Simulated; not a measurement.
EuO:
```
EuO
1.0
    0.00000     2.53107     2.53107
    2.53107     0.00000     2.53107
    2.53107     2.53107     0.00000
Eu O
1 1
Cartesian
  0.00000   0.00000   0.00000
  2.53107   2.53107   2.53107
```
The run started spin-polarised and ended ferromagnetic, with ↓ as the majority spin (final moment -6.96 μB per cell).

Relaxed with PBE. Special points in fractions of this cell's reciprocal vectors: Γ (0.000, 0.000, 0.000); X (0.500, 0.000, 0.500); U (0.625, 0.250, 0.625); K (0.375, 0.375, 0.750); L (0.500, 0.500, 0.500); W (0.500, 0.250, 0.750).

### Question
List the band energies nearest the Fermi level at these points for the unnamed program at the PBE level (PAW).

### Answer
In eV from the Fermi level; about four levels below and three above (degenerate sets whole), none deeper than 8.9 eV; … stands for higher levels left out; points with the same levels are listed once.

| k | below | above |
|---|---|---|
| Γ ↑ | -3.89 -3.89 -3.89 | 0.95 2.77 2.77 2.77 |
| X ↑ | -3.81 -3.79 -3.79 -0.34 | 4.06 4.13 4.26 4.26 |
| U ↑ | -4.67 -4.36 -3.92 | 1.17 3.67 4.05 |
| L ↑ | -5.95 -5.04 -5.04 | 3.18 3.60 4.01 4.01 |
| W ↑ | -5.01 -3.95 -3.95 | 2.32 2.32 4.19 4.19 |
| Γ ↓ | -0.25 -0.25 -0.25 -0.14 | 0.09 0.09 0.09 |
| X ↓ | -0.38 -0.38 -0.30 -0.03 -0.03 | 3.68 5.95 … |
| U ↓ | -0.39 -0.36 -0.29 -0.18 | 0.75 3.90 4.70 |
| L ↓ | -0.29 -0.29 -0.28 -0.24 | 2.35 4.52 4.52 |
| W ↓ | -0.41 -0.41 -0.30 -0.29 -0.29 | 1.94 1.94 4.51 |

Space group Fm-3m (rock salt). The cell was relaxed with PBE under the symmetry of its start. Spin order of the final state: ferromagnetic, chosen from 4 collinear starts compared on coarse meshes (ties went to the first, and starts can fall back to one state), not a proven ground state. Textbook magnetic order: ferromagnetic. Caveat: open 4f shells can settle in a state that is not the lowest. No Hubbard U is applied. The measured gap is 1.12 eV (compiled measured gap; kind and temperature not stated; temperature not stated; sources disagree; as given in Manish Kothakonda, Aaron D. Kaplan, Eric B. Isaacs et al., ACS Materials Au (2022), arXiv:2208.02841), which this level misses. Scalar-relativistic: spin–orbit coupling is off unless named, which matters more the heavier the elements.

Potentials: the later of the program's two PAW sets.
